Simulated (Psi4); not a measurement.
# P2 (SMILES P#P): B2PLYP/def2-TZVPPD (density fitting for correlation)

What is the vertical ionisation energy of P2 at B2PLYP/def2-TZVPPD (density fitting for correlation)? 

The results are computed with Psi4 1.11.

**Experimental background.**

NIST CCCBDB quotes, for the gas: vertical ionisation energy 10.62 eV.

The runs below are set against these values where they give the same quantity.

## 1. The structure to begin with

The species is P2 (2 atoms), meant as a singlet with charge 0. SMILES: `P#P`. Geometry: the measured bond length.

Bond lengths: P1–P2 1.893 Å.

## 2. A single-point energy at B2PLYP/def2-TZVPPD (density fitting for correlation)

Contents of p2.xyz:

```xyz
2
P2
P      0.000000     0.000000     0.000000
P      0.000000     0.000000     1.893400
```

Contents of job.py:

```python
import psi4

psi4.set_memory('1600 MB')
psi4.set_num_threads(1)
psi4.core.set_output_file('psi4.out', False)

with open('p2.xyz') as f:
    atoms = ''.join(f.readlines()[2:])
molecule = psi4.geometry('0 1\n' + atoms + 'symmetry c1\nno_reorient\nno_com')

psi4.set_options({
    'basis': 'def2-TZVPPD',
    'puream': True,
    'e_convergence': 1e-09,
    'd_convergence': 1e-08,
    'scf_type': 'pk',
    'dft_radial_points': 99,
    'dft_spherical_points': 590,
    'num_frozen_docc': 10,
})

energy_value = psi4.energy('b2plyp')
print(f'b2plyp energy: {energy_value:.10f} Eh')
for k, v in sorted(psi4.core.scalar_variables().items()):
    print(f'{k:45s} {v:18.10f}')
```

Launch:

```
$ python job.py
```

psi4.out:

```text
=> Loading Basis Set <=

    Name: DEF2-TZVPPD
    Role: ORBITAL
    Keyword: BASIS

         ---------------------------------------------------------
                                   SCF
                              RKS Reference
                        1 Threads,   1525 MiB Core
         ---------------------------------------------------------

  ==> Geometry <==

    Molecular point group: c1
    Full point group: C_inf_v

    Geometry (in Angstrom), charge = 0, multiplicity = 1:

       Center              X                  Y                   Z               Mass
    ------------   -----------------  -----------------  -----------------  -----------------
         P            0.000000000000     0.000000000000     0.000000000000    30.973761998420
         P            0.000000000000     0.000000000000     1.893400000000    30.973761998420

  Running in c1 symmetry.

  Rotational constants: A = ************  B =      0.15182  C =      0.15182 [cm^-1]
  Rotational constants: A = ************  B =   4551.33179  C =   4551.33179 [MHz]
  Nuclear repulsion =   62.884162036944126

  Charge       = 0
  Multiplicity = 1
  Electrons    = 30
  Nalpha       = 15
  Nbeta        = 15

  ==> Algorithm <==

  SCF Algorithm Type is PK.
  DIIS enabled.
  MOM disabled.
  Fractional occupation disabled.
  Guess Type is SAD.
  Energy threshold   = 1.00e-09
  Density threshold  = 1.00e-08
  Integral threshold = 1.00e-12

  ==> Primary Basis <==

  Basis Set: DEF2-TZVPPD
    Blend: DEF2-TZVPPD
    Number of shells: 32
    Number of basis functions: 96
    Number of Cartesian functions: 110
    Spherical Harmonics?: true
    Max angular momentum: 3

  ==> DFT Potential <==

   => LibXC <=

    Version 7.1.2

   => Composite Functional: B2PLYP <=

    B2PLYP Double Hybrid Exchange-Correlation Functional

    Deriv               =              1
    GGA                 =           TRUE
    Meta                =          FALSE

    Exchange Hybrid     =           TRUE
    MP2 Hybrid          =           TRUE

   => Exchange Functionals <=

    0.4700     XC_GGA_X_B88

   => Exact (HF) Exchange <=

    0.5300               HF

   => Correlation Functionals <=

    0.7300     XC_GGA_C_LYP

   => MP2 Correlation <=

    0.2700       MP2

   => LibXC Density Thresholds  <==

    XC_GGA_C_LYP:  1.00E-14
    XC_GGA_X_B88:  1.00E-15

   => Molecular Quadrature <=

    Radial Scheme          =       TREUTLER
    Pruning Scheme         =           NONE
    Nuclear Scheme         =       TREUTLER

    Blocking Scheme        =         OCTREE
    BS radius alpha        =              1
    Pruning alpha          =              1
    Radial Points          =             99
    Spherical Points       =            590
    Total Points           =         111250
    Total Blocks           =            966
    Max Points             =            254
    Max Functions          =             95
    Weights Tolerance      =       1.00E-15

  ==> Integral Setup <==

  Using in-core PK algorithm.
   Calculation information:
      Number of atoms:                   2
      Number of AO shells:              32
      Number of primitives:             58
      Number of atomic orbitals:       110
      Number of basis functions:        96

      Integral cutoff                 1.00e-12
      Number of threads:                 1

  Performing in-core PK
  Using 21682992 doubles for integral storage.
  We computed 133562 shell quartets total.
  Whereas there are 139656 unique shell quartets.

  ==> DiskJK: Disk-Based J/K Matrices <==

    J tasked:                  Yes
    K tasked:                  Yes
    wK tasked:                  No
    Memory [MiB]:              885
    Schwarz Cutoff:          1E-12

  Cached 100.0% of DFT collocation blocks in 0.253 [GiB].

  Minimum eigenvalue in the overlap matrix is 4.5879460281E-04.
  Reciprocal condition number of the overlap matrix is 9.4018560228E-05.
    Using symmetric orthogonalization.

  ==> Pre-Iterations <==

  SCF Guess: Superposition of Atomic Densities via on-the-fly atomic UHF (no occupation information).

   -------------------------
    Irrep   Nso     Nmo
   -------------------------
     A         96      96
   -------------------------
    Total      96      96
   -------------------------

  ==> Iterations <==

                        Total Energy        Delta E     RMS |[F,P]|

   @RKS iter SAD:  -681.89763840468447   -6.81898e+02   0.00000e+00
   @RKS iter   1:  -682.33644180881788   -4.38803e-01   4.07134e-03 ADIIS/DIIS
   @RKS iter   2:  -682.36083762568444   -2.43958e-02   2.09687e-03 ADIIS/DIIS
   @RKS iter   3:  -682.37339010272024   -1.25525e-02   2.12175e-04 ADIIS/DIIS
   @RKS iter   4:  -682.37355824684209   -1.68144e-04   1.80247e-05 DIIS
   @RKS iter   5:  -682.37356080782160   -2.56098e-06   2.05071e-06 DIIS
   @RKS iter   6:  -682.37356084891223   -4.10906e-08   1.92756e-07 DIIS
   @RKS iter   7:  -682.37356084937869   -4.66457e-10   4.23098e-08 DIIS
   @RKS iter   8:  -682.37356084939745   -1.87583e-11   7.85202e-09 DIIS
  Energy and wave function converged.

  ==> Post-Iterations <==

   Electrons on quadrature grid:
      Ntotal   =   30.0000001722 ; deviation = 1.722e-07

    Orbital Energies [Eh]
    ---------------------

    Doubly Occupied:

       1A    -78.291483     2A    -78.291461     3A     -6.961099
       4A     -6.960522     5A     -5.010412     6A     -5.010412
       7A     -5.010197     8A     -5.010197     9A     -5.008978
      10A     -5.006700    11A     -0.773808    12A     -0.526031
      13A     -0.343501    14A     -0.321829    15A     -0.321829

    Virtual:

      16A     -0.051171    17A     -0.051171    18A      0.054963
      19A      0.058609    20A      0.123208    21A      0.123208
      22A      0.132617    23A      0.153026    24A      0.164837
      25A      0.164837    26A      0.189813    27A      0.189813
      28A      0.218387    29A      0.218387    30A      0.255011
      31A      0.282100    32A      0.282100    33A      0.370671
      34A      0.422197    35A      0.422197    36A      0.433568
      37A      0.433568    38A      0.433681    39A      0.500942
      40A      0.500942    41A      0.528250    42A      0.542514
      43A      0.542514    44A      0.665112    45A      0.665112
      46A      0.676717    47A      0.805057    48A      0.971438
      49A      1.259981    50A      1.287246    51A      1.287246
      52A      1.312739    53A      1.312739    54A      1.369818
      55A      1.369818    56A      1.408034    57A      1.408034
      58A      1.424550    59A      1.424550    60A      1.446763
      61A      1.446763    62A      1.501742    63A      1.501742
      64A      1.537994    65A      1.551324    66A      1.551324
      67A      1.601870    68A      1.661553    69A      1.661553
      70A      1.745035    71A      1.745035    72A      1.780565
      73A      1.780565    74A      1.870933    75A      2.288699
      76A      2.288699    77A      2.343335    78A      2.477200
      79A      5.805299    80A      5.875383    81A      5.875383
      82A      5.876975    83A      5.876975    84A      5.909575
      85A      5.909575    86A      5.981671    87A      5.981671
      88A      6.325568    89A      7.429625    90A      7.429625
      91A      7.622911    92A      7.622911    93A      7.695490
      94A      7.949557    95A     13.429753    96A     15.018570

    Final Occupation by Irrep:
              A
    DOCC [    15 ]
    NA   [    15 ]
    NB   [    15 ]

  @RKS Final Energy:  -682.37356084939745

   => Energetics <=

    Nuclear Repulsion Energy =             62.8841620369441259
    One-Electron Energy =               -1069.0065977336303149
    Two-Electron Energy =                 345.8896684989805976
    DFT Exchange-Correlation Energy =     -22.1407936516919150
    Empirical Dispersion Energy =           0.0000000000000000
    VV10 Nonlocal Energy =                  0.0000000000000000
    Total Energy =                       -682.3735608493975633

Computation Completed

Properties will be evaluated at   0.000000,   0.000000,   0.000000 [a0]

Properties computed using the SCF density matrix

 Multipole Moments:

 ------------------------------------------------------------------------------------
     Multipole            Electronic (a.u.)      Nuclear  (a.u.)        Total (a.u.)
 ------------------------------------------------------------------------------------

 L = 1.  Multiply by 2.5417464519 to convert [e a0] to [Debye]
 Dipole X            :         -0.0000000            0.0000000           -0.0000000
 Dipole Y            :          0.0000000            0.0000000            0.0000000
 Dipole Z            :        -53.6701117           53.6701117            0.0000000
 Magnitude           :                                                    0.0000000

 ------------------------------------------------------------------------------------

	total time  =          5 seconds =       0.08 minutes

   => Loading Basis Set <=

    Name: (DEF2-TZVPPD AUX)
    Role: RIFIT
    Keyword: DF_BASIS_MP2

	 --------------------------------------------------------
	                          DF-MP2
	      2nd-Order Density-Fitted Moller-Plesset Theory
	              RMP2 Wavefunction,   1 Threads

	 --------------------------------------------------------

   => Auxiliary Basis Set <=

  Basis Set: (DEF2-TZVPPD AUX)
    Blend: DEF2-TZVPPD-RI
    Number of shells: 74
    Number of basis functions: 278
    Number of Cartesian functions: 354
    Spherical Harmonics?: true
    Max angular momentum: 4

	 --------------------------------------------------------
	                 NBF =    96, NAUX =   278
	 --------------------------------------------------------
	   CLASS    FOCC     OCC    AOCC    AVIR     VIR    FVIR
	   PAIRS      10      15       5      81      81       0
	 --------------------------------------------------------

	-----------------------------------------------------------
	 ==================> DF-MP2 Energies <====================
	-----------------------------------------------------------
	 Reference Energy          =    -682.3735608493974496 [Eh]
	 Singles Energy            =      -0.0000000000000000 [Eh]
	 Same-Spin Energy          =      -0.0902936493588342 [Eh]
	 Opposite-Spin Energy      =      -0.2740594652259705 [Eh]
	 Correlation Energy        =      -0.3643531145848048 [Eh]
	 Total Energy              =    -682.7379139639822370 [Eh]
	-----------------------------------------------------------
	 ================> DF-SCS-MP2 Energies <==================
	-----------------------------------------------------------
	 SCS Same-Spin Scale       =       0.3333333333333333 [-]
	 SCS Opposite-Spin Scale   =       1.2000000000000000 [-]
	 SCS Same-Spin Energy      =      -0.0300978831196114 [Eh]
	 SCS Opposite-Spin Energy  =      -0.3288713582711646 [Eh]
	 SCS Correlation Energy    =      -0.3589692413907760 [Eh]
	 SCS Total Energy          =    -682.7325300907882593 [Eh]
	-----------------------------------------------------------

    B2PLYP Energy Summary
    ---------------------
    DFT Reference Energy                  =  -682.3735608493974496
    Scaled MP2 Correlation                =    -0.0983753409378973
    @Final double-hybrid DFT total energy =  -682.4719361903353274

	total time  =          0 seconds =       0.00 minutes
```

The script printed:

```text
b2plyp energy: -682.4719361903 Eh
B2PLYP DOUBLE-HYBRID CORRECTION ENERGY             -0.0983753409
B2PLYP TOTAL ENERGY                              -682.4719361903
CURRENT ENERGY                                   -682.4719361903
CURRENT REFERENCE ENERGY                         -682.3735608494
DD SOLVATION ENERGY                                 0.0000000000
DFT FUNCTIONAL TOTAL ENERGY                      -682.3735608494
DFT TOTAL ENERGY                                 -682.4719361903
DFT VV10 ENERGY                                     0.0000000000
DFT XC ENERGY                                     -22.1407936517
DOUBLE-HYBRID CORRECTION ENERGY                    -0.0983753409
GRID ELECTRONS ALPHA                               15.0000000861
GRID ELECTRONS BETA                                15.0000000861
GRID ELECTRONS TOTAL                               30.0000001722
NUCLEAR REPULSION ENERGY                           62.8841620369
ONE-ELECTRON ENERGY                             -1069.0065977336
PCM POLARIZATION ENERGY                             0.0000000000
PE ENERGY                                           0.0000000000
SCF ITERATION ENERGY                             -682.3735608494
SCF ITERATIONS                                      8.0000000000
SCF TOTAL ENERGY                                 -682.3735608494
TWO-ELECTRON ENERGY                               345.8896684990
XC GRID RADIAL POINTS                              99.0000000000
XC GRID SPHERICAL POINTS                          590.0000000000
XC GRID TOTAL POINTS                           111250.0000000000
```

It took 6.9 s on 1 thread of AMD EPYC 7R43 (Zen 3), shared host; peak memory 0.62 GiB.

(Part 1 of 2 ends here.)
